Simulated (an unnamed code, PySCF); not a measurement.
For zinc-blende InAs, B3LYP (VWN-RPA form) in the unnamed code (plane waves, PAW) gives:

| Quantity | Result |
|---|---|
| equilibrium lattice constant a | 6.207 Å |
| bulk modulus | 48.5 GPa |
| cohesive energy | 2.57 eV/atom |

**Question.** What does MP2 (PySCF, GTH pseudopotentials, Gaussian basis, In 4d shell left out of the correlation) give for the same quantities?

**Answer.** 
- lattice constant a: 6.154 Å (decreases by 0.9 %)
- bulk modulus: 59.8 GPa (goes up by 23 %)
- cohesive energy: 3.29 eV/atom (grows by 0.72 eV/atom)

For comparison: lattice constant a 6.047 Å (measured, static lattice: zero-point anharmonic expansion removed; as tabulated in Mejia-Rodriguez and Trickey (2018), arXiv:1807.09216); bulk modulus 58.6 GPa (measured, 0 K value with the zero-point phonon effect removed; as tabulated in Mejia-Rodriguez and Trickey (2018), arXiv:1807.09216).

Changes are worked out from the printed values.

Unless a cell is named, each level is at its own relaxed cell (B3LYP (VWN-RPA form) 29.89, MP2 29.14 Å³/atom).

Levels without +SOC leave out spin–orbit coupling, which shifts energies and cells of such heavy elements.

The unnamed code's density-functional and Hartree–Fock values are scalar-relativistic unless marked +SOC, with PAW data made under PBE.

The unnamed code is a program for electronic structure.
